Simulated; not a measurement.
**MgH₂+ (doublet): B3LYP, wB97M-V, B2PLYP, RPA-PBE over a scan of the angle H2–Mg1–H3, cc-pVQZ**

Aim: run MgH₂+ (doublet) with these functionals over a scan of the angle H2–Mg1–H3, and hold them against the top wave-function level at the same points.

Method: cc-pVQZ, all electrons in the functionals, frozen cores in the correlation of double hybrids and RPA; program: unnamed code, Gaussian basis.

Plan: B3LYP, wB97M-V, B2PLYP, RPA-PBE, at 68.1°; 86.6°; 104.1°; 125.2°; 141.0°; 155.1°; 180.0°.

38 further runs of the same task are left out: 33 that didn't finish, 5 set aside as unsound or not needed.

## (1) The system

The geometry derives from a PBE0/def2-TZVP stationary point (not a proven minimum). One angle is set to the value named; bond lengths are kept.

3 atoms, charge 1, spin multiplicity 2.

Atoms are counted from 1 here; the program's logs count them from 0.

Bond lengths: Mg1–H2 1.795 Å, Mg1–H3 1.795 Å. Angles: H2–Mg1–H3 180.0°.

No dispersion term is added; wB97M-V holds VV10 nonlocal correlation. B3LYP takes the VWN-RPA correlation.

The geometry shown and the zero of energy belong to the point 180.0°. The yardstick, UCCSD(T), and other wave-function levels (R restricted, U unrestricted, valence and pair active spaces) come from earlier runs.

## (2) B3LYP, 68.1°

Input file in.yaml:

```yaml
crystal:
  periodic: [false, false, false]
  atoms:
    - {symbol: Mg, position_ang: [-0.113912, 0.000000, 0.000000]}
    - {symbol: H, position_ang: [1.373416, 0.000000, -1.005106]}
    - {symbol: H, position_ang: [1.373416, 0.000000, 1.005106]}
basis:
  gaussian: {orbitals: cc-pVQZ}
total_charge: 1
magnetization: {spin_polarized: true, initial_magnetization: 1}
hamiltonian: {xc: {name: B3LYP}}
```

On the command line:

```console
$ dft run in.yaml --threads 1 --pin off --events-out ev --progress --plain --max-ram 2393MiB
```

The log of the run, shortened:

```text
Functional definition: B3LYP
  name "B3LYP"
  cite "Stephens, Devlin, Chabalowski & Frisch, J. Phys. Chem. 98, 11623 (1994) doi:10.1021/j100096a001"
  cite "Becke, Phys. Rev. A 38, 3098 (1988) doi:10.1103/PhysRevA.38.3098"
  cite "Lee, Yang & Parr, Phys. Rev. B 37, 785 (1988) doi:10.1103/PhysRevB.37.785"
  cite "Vosko, Wilk & Nusair, Can. J. Phys. 58, 1200 (1980) doi:10.1139/p80-159"
[...]
434 factors; their error is unknown
[...]
mean field -5467.10513475 eV, -200.9124079651 hartree, gradient 2.4e-5 eV, S^2 0.779550; 0 other end points of the search recorded, 0 dependent functions left out
reference -5467.10534032 eV, -200.9124155197 hartree; 7, 6 occupied and 112, 113 virtual orbitals, 434 factors
Total energy: -5467.10534032 eV, -200.9124155197 hartree
```

It took 2.7 s on 1 thread of Arm Neoverse V1, shared host.

From the report: ⟨S²⟩ of the determinant 0.780 (pure doublet: 0.75).

## (3) B3LYP, 86.6°

Input file in.yaml:

```yaml
crystal:
  periodic: [false, false, false]
  atoms:
    - {symbol: Mg, position_ang: [-0.100057, 0.000000, 0.000000]}
    - {symbol: H, position_ang: [1.206368, 0.000000, -1.231113]}
    - {symbol: H, position_ang: [1.206368, 0.000000, 1.231113]}
basis:
  gaussian: {orbitals: cc-pVQZ}
total_charge: 1
magnetization: {spin_polarized: true, initial_magnetization: 1}
hamiltonian: {xc: {name: B3LYP}}
```

The command is unchanged.

The log of the run, shortened:

```text
Functional definition: B3LYP
  name "B3LYP"
  cite "Stephens, Devlin, Chabalowski & Frisch, J. Phys. Chem. 98, 11623 (1994) doi:10.1021/j100096a001"
  cite "Becke, Phys. Rev. A 38, 3098 (1988) doi:10.1103/PhysRevA.38.3098"
  cite "Lee, Yang & Parr, Phys. Rev. B 37, 785 (1988) doi:10.1103/PhysRevB.37.785"
  cite "Vosko, Wilk & Nusair, Can. J. Phys. 58, 1200 (1980) doi:10.1139/p80-159"
[...]
434 factors; their error is unknown
[...]
mean field -5467.19168721 eV, -200.9155887094 hartree, gradient 1.9e-5 eV, S^2 0.786938; 0 other end points of the search recorded, 0 dependent functions left out
reference -5467.19189365 eV, -200.9155962958 hartree; 7, 6 occupied and 112, 113 virtual orbitals, 434 factors
Total energy: -5467.19189365 eV, -200.9155962958 hartree
```

Run time: 2.6 s. Hardware: 1 thread of Arm Neoverse V1, shared host.

From the report: ⟨S²⟩ of the determinant 0.787 (pure doublet: 0.75).

## (4) B3LYP, 104.1°

Input file in.yaml:

```yaml
crystal:
  periodic: [false, false, false]
  atoms:
    - {symbol: Mg, position_ang: [-0.084549, 0.000000, 0.000000]}
    - {symbol: H, position_ang: [1.019390, 0.000000, -1.415522]}
    - {symbol: H, position_ang: [1.019390, 0.000000, 1.415522]}
basis:
  gaussian: {orbitals: cc-pVQZ}
total_charge: 1
magnetization: {spin_polarized: true, initial_magnetization: 1}
hamiltonian: {xc: {name: B3LYP}}
```

Launched as before.

The log of the run, shortened:

```text
Functional definition: B3LYP
  name "B3LYP"
  cite "Stephens, Devlin, Chabalowski & Frisch, J. Phys. Chem. 98, 11623 (1994) doi:10.1021/j100096a001"
  cite "Becke, Phys. Rev. A 38, 3098 (1988) doi:10.1103/PhysRevA.38.3098"
  cite "Lee, Yang & Parr, Phys. Rev. B 37, 785 (1988) doi:10.1103/PhysRevB.37.785"
  cite "Vosko, Wilk & Nusair, Can. J. Phys. 58, 1200 (1980) doi:10.1139/p80-159"
[...]
434 factors; their error is unknown
[...]
mean field -5467.23009114 eV, -200.9170000277 hartree, gradient 4.8e-6 eV, S^2 0.789528; 0 other end points of the search recorded, 0 dependent functions left out
reference -5467.23029860 eV, -200.9170076518 hartree; 7, 6 occupied and 112, 113 virtual orbitals, 434 factors
Total energy: -5467.23029860 eV, -200.9170076518 hartree
```

Wall time 2.5 s (1 thread of Arm Neoverse V1, shared host).

From the report: ⟨S²⟩ of the determinant 0.790 (pure doublet: 0.75).

## (5) B3LYP, 125.2°

Input file in.yaml:

```yaml
crystal:
  periodic: [false, false, false]
  atoms:
    - {symbol: Mg, position_ang: [-0.063270, 0.000000, 0.000000]}
    - {symbol: H, position_ang: [0.762834, 0.000000, -1.593717]}
    - {symbol: H, position_ang: [0.762834, 0.000000, 1.593717]}
basis:
  gaussian: {orbitals: cc-pVQZ}
total_charge: 1
magnetization: {spin_polarized: true, initial_magnetization: 1}
hamiltonian: {xc: {name: B3LYP}}
```

Launched as before.

The log of the run, shortened:

```text
Functional definition: B3LYP
  name "B3LYP"
  cite "Stephens, Devlin, Chabalowski & Frisch, J. Phys. Chem. 98, 11623 (1994) doi:10.1021/j100096a001"
  cite "Becke, Phys. Rev. A 38, 3098 (1988) doi:10.1103/PhysRevA.38.3098"
  cite "Lee, Yang & Parr, Phys. Rev. B 37, 785 (1988) doi:10.1103/PhysRevB.37.785"
  cite "Vosko, Wilk & Nusair, Can. J. Phys. 58, 1200 (1980) doi:10.1139/p80-159"
[...]
434 factors; their error is unknown
[...]
mean field -5467.26387074 eV, -200.9182414050 hartree, gradient 5.6e-6 eV, S^2 0.790267; 0 other end points of the search recorded, 0 dependent functions left out
reference -5467.26407937 eV, -200.9182490722 hartree; 7, 6 occupied and 112, 113 virtual orbitals, 434 factors
Total energy: -5467.26407937 eV, -200.9182490722 hartree
```

Wall time 2.3 s (1 thread of Arm Neoverse V1, shared host).

From the report: ⟨S²⟩ of the determinant 0.790 (pure doublet: 0.75).

## (6) B3LYP, 141.0°

Input file in.yaml:

```yaml
crystal:
  periodic: [false, false, false]
  atoms:
    - {symbol: Mg, position_ang: [-0.045893, 0.000000, 0.000000]}
    - {symbol: H, position_ang: [0.553324, 0.000000, -1.692136]}
    - {symbol: H, position_ang: [0.553324, 0.000000, 1.692136]}
basis:
  gaussian: {orbitals: cc-pVQZ}
total_charge: 1
magnetization: {spin_polarized: true, initial_magnetization: 1}
hamiltonian: {xc: {name: B3LYP}}
```

Launched as before.

The log of the run, shortened:

```text
Functional definition: B3LYP
  name "B3LYP"
  cite "Stephens, Devlin, Chabalowski & Frisch, J. Phys. Chem. 98, 11623 (1994) doi:10.1021/j100096a001"
  cite "Becke, Phys. Rev. A 38, 3098 (1988) doi:10.1103/PhysRevA.38.3098"
  cite "Lee, Yang & Parr, Phys. Rev. B 37, 785 (1988) doi:10.1103/PhysRevB.37.785"
  cite "Vosko, Wilk & Nusair, Can. J. Phys. 58, 1200 (1980) doi:10.1139/p80-159"
[...]
434 factors; their error is unknown
[...]
mean field -5467.28462996 eV, -200.9190042923 hartree, gradient 4.9e-6 eV, S^2 0.790146; 0 other end points of the search recorded, 0 dependent functions left out
reference -5467.28483933 eV, -200.9190119866 hartree; 7, 6 occupied and 112, 113 virtual orbitals, 434 factors
Total energy: -5467.28483933 eV, -200.9190119866 hartree
```

It took 2.4 s on 1 thread of Arm Neoverse V1, shared host.

From the report: ⟨S²⟩ of the determinant 0.790 (pure doublet: 0.75).

## (7) B3LYP, 155.1°

Input file in.yaml:

```yaml
crystal:
  periodic: [false, false, false]
  atoms:
    - {symbol: Mg, position_ang: [-0.029640, 0.000000, 0.000000]}
    - {symbol: H, position_ang: [0.357361, 0.000000, -1.752887]}
    - {symbol: H, position_ang: [0.357361, 0.000000, 1.752887]}
basis:
  gaussian: {orbitals: cc-pVQZ}
total_charge: 1
magnetization: {spin_polarized: true, initial_magnetization: 1}
hamiltonian: {xc: {name: B3LYP}}
```

Same command.

The log of the run, shortened:

```text
Functional definition: B3LYP
  name "B3LYP"
  cite "Stephens, Devlin, Chabalowski & Frisch, J. Phys. Chem. 98, 11623 (1994) doi:10.1021/j100096a001"
  cite "Becke, Phys. Rev. A 38, 3098 (1988) doi:10.1103/PhysRevA.38.3098"
  cite "Lee, Yang & Parr, Phys. Rev. B 37, 785 (1988) doi:10.1103/PhysRevB.37.785"
  cite "Vosko, Wilk & Nusair, Can. J. Phys. 58, 1200 (1980) doi:10.1139/p80-159"
[...]
434 factors; their error is unknown
[...]
mean field -5467.29906691 eV, -200.9195348406 hartree, gradient 4.0e-6 eV, S^2 0.789919; 0 other end points of the search recorded, 0 dependent functions left out
reference -5467.29927599 eV, -200.9195425241 hartree; 7, 6 occupied and 112, 113 virtual orbitals, 434 factors
Total energy: -5467.29927599 eV, -200.9195425241 hartree
```

Wall time 2.5 s (1 thread of Arm Neoverse V1, shared host).

From the report: ⟨S²⟩ of the determinant 0.790 (pure doublet: 0.75).

## (8) B3LYP, 180.0°

Input file in.yaml:

```yaml
crystal:
  periodic: [false, false, false]
  atoms:
    - {symbol: Mg, position_ang: [0.000000, 0.000000, 0.000000]}
    - {symbol: H, position_ang: [0.000000, 0.000000, -1.795100]}
    - {symbol: H, position_ang: [0.000000, 0.000000, 1.795100]}
basis:
  gaussian: {orbitals: cc-pVQZ}
total_charge: 1
magnetization: {spin_polarized: true, initial_magnetization: 1}
hamiltonian: {xc: {name: B3LYP}}
```

Launched as before.

The log of the run, shortened:

```text
Functional definition: B3LYP
  name "B3LYP"
  cite "Stephens, Devlin, Chabalowski & Frisch, J. Phys. Chem. 98, 11623 (1994) doi:10.1021/j100096a001"
  cite "Becke, Phys. Rev. A 38, 3098 (1988) doi:10.1103/PhysRevA.38.3098"
  cite "Lee, Yang & Parr, Phys. Rev. B 37, 785 (1988) doi:10.1103/PhysRevB.37.785"
  cite "Vosko, Wilk & Nusair, Can. J. Phys. 58, 1200 (1980) doi:10.1139/p80-159"
[...]
434 factors; their error is unknown
[...]
mean field -5467.31004774 eV, -200.9199383785 hartree, gradient 1.5e-6 eV, S^2 0.789697; 0 other end points of the search recorded, 0 dependent functions left out
reference -5467.31025598 eV, -200.9199460314 hartree; 7, 6 occupied and 112, 113 virtual orbitals, 434 factors
Total energy: -5467.31025598 eV, -200.9199460314 hartree
```

Wall time 2.4 s (1 thread of Arm Neoverse V1, shared host).

From the report: ⟨S²⟩ of the determinant 0.790 (pure doublet: 0.75).

## (9) wB97M-V, 68.1°

Input file in.yaml:

```yaml
crystal:
  periodic: [false, false, false]
  atoms:
    - {symbol: Mg, position_ang: [-0.113912, 0.000000, 0.000000]}
    - {symbol: H, position_ang: [1.373416, 0.000000, -1.005106]}
    - {symbol: H, position_ang: [1.373416, 0.000000, 1.005106]}
basis:
  gaussian: {orbitals: cc-pVQZ}
total_charge: 1
magnetization: {spin_polarized: true, initial_magnetization: 1}
hamiltonian: {xc: {name: wB97M-V}}
output: {orbitals: {seedname: orbitals}}
```

The command is unchanged.

The log of the run, shortened:

```text
Functional definition: wB97M-V
  name "wB97M-V"
  cite "Mardirossian & Head-Gordon, J. Chem. Phys. 144, 214110 (2016) doi:10.1063/1.4952647"
  cite "Becke, J. Chem. Phys. 107, 8554 (1997) doi:10.1063/1.475007"
  cite "Vydrov & Van Voorhis, J. Chem. Phys. 133, 244103 (2010) doi:10.1063/1.3521275"
  # Of w^i u^j: cxij and so on, Table III.
[...]
  gx(w, u) = 1 - cx + cx01*u + cx10*w
[...]
      + integral(e_c_pw_mod_opposite_spin*gos(b97_w_opposite, b97_u_opposite)) + vv10(b, c)
434 factors; their error is unknown
136 factors; integrals over basis functions are off by at most 9.4e-5 eV
[...]
mean field -5465.73088837 eV, -200.8619053421 hartree, gradient 1.9e-5 eV, S^2 0.773434; 0 other end points of the search recorded, 0 dependent functions left out
reference -5465.73093666 eV, -200.8619071168 hartree; 7, 6 occupied and 112, 113 virtual orbitals, 434 factors
Total energy: -5465.73093666 eV, -200.8619071168 hartree
```

Wall time 8 s (1 thread of Arm Neoverse V1, shared host).

From the report: ⟨S²⟩ of the determinant 0.773 (pure doublet: 0.75).

## (10) wB97M-V, 86.6°

Input file in.yaml:

```yaml
crystal:
  periodic: [false, false, false]
  atoms:
    - {symbol: Mg, position_ang: [-0.100057, 0.000000, 0.000000]}
    - {symbol: H, position_ang: [1.206368, 0.000000, -1.231113]}
    - {symbol: H, position_ang: [1.206368, 0.000000, 1.231113]}
basis:
  gaussian: {orbitals: cc-pVQZ}
total_charge: 1
magnetization: {spin_polarized: true, initial_magnetization: 1}
hamiltonian: {xc: {name: wB97M-V}}
output: {orbitals: {seedname: orbitals}}
```

Same command.

The log of the run, shortened:

```text
Functional definition: wB97M-V
  name "wB97M-V"
  cite "Mardirossian & Head-Gordon, J. Chem. Phys. 144, 214110 (2016) doi:10.1063/1.4952647"
  cite "Becke, J. Chem. Phys. 107, 8554 (1997) doi:10.1063/1.475007"
  cite "Vydrov & Van Voorhis, J. Chem. Phys. 133, 244103 (2010) doi:10.1063/1.3521275"
  # Of w^i u^j: cxij and so on, Table III.
[...]
  gx(w, u) = 1 - cx + cx01*u + cx10*w
[...]
      + integral(e_c_pw_mod_opposite_spin*gos(b97_w_opposite, b97_u_opposite)) + vv10(b, c)
434 factors; their error is unknown
136 factors; integrals over basis functions are off by at most 5.9e-5 eV
[...]
mean field -5465.76138143 eV, -200.8630259415 hartree, gradient 4.4e-6 eV, S^2 0.781596; 0 other end points of the search recorded, 0 dependent functions left out
reference -5465.76142865 eV, -200.8630276766 hartree; 7, 6 occupied and 112, 113 virtual orbitals, 434 factors
Total energy: -5465.76142865 eV, -200.8630276766 hartree
```

It took 8 s on 1 thread of Arm Neoverse V1, shared host; peak memory 0.25 GiB.

From the report: ⟨S²⟩ of the determinant 0.782 (pure doublet: 0.75).

## (11) wB97M-V, 104.1°

Input file in.yaml:

```yaml
crystal:
  periodic: [false, false, false]
  atoms:
    - {symbol: Mg, position_ang: [-0.084549, 0.000000, 0.000000]}
    - {symbol: H, position_ang: [1.019390, 0.000000, -1.415522]}
    - {symbol: H, position_ang: [1.019390, 0.000000, 1.415522]}
basis:
  gaussian: {orbitals: cc-pVQZ}
total_charge: 1
magnetization: {spin_polarized: true, initial_magnetization: 1}
hamiltonian: {xc: {name: wB97M-V}}
output: {orbitals: {seedname: orbitals}}
```

Launched as before.

The log of the run, shortened:

```text
Functional definition: wB97M-V
  name "wB97M-V"
  cite "Mardirossian & Head-Gordon, J. Chem. Phys. 144, 214110 (2016) doi:10.1063/1.4952647"
  cite "Becke, J. Chem. Phys. 107, 8554 (1997) doi:10.1063/1.475007"
  cite "Vydrov & Van Voorhis, J. Chem. Phys. 133, 244103 (2010) doi:10.1063/1.3521275"
  # Of w^i u^j: cxij and so on, Table III.
[...]
  gx(w, u) = 1 - cx + cx01*u + cx10*w
[...]
      + integral(e_c_pw_mod_opposite_spin*gos(b97_w_opposite, b97_u_opposite)) + vv10(b, c)
434 factors; their error is unknown
136 factors; integrals over basis functions are off by at most 6.0e-5 eV
[...]
mean field -5465.75748629 eV, -200.8628827975 hartree, gradient 5.2e-5 eV, S^2 0.787374; 0 other end points of the search recorded, 0 dependent functions left out
reference -5465.75753302 eV, -200.8628845150 hartree; 7, 6 occupied and 112, 113 virtual orbitals, 434 factors
Total energy: -5465.75753302 eV, -200.8628845150 hartree
```

Run time: 8 s. Hardware: 1 thread of Arm Neoverse V1, shared host.

From the report: ⟨S²⟩ of the determinant 0.787 (pure doublet: 0.75).

(Continued in part 2 of 3.)
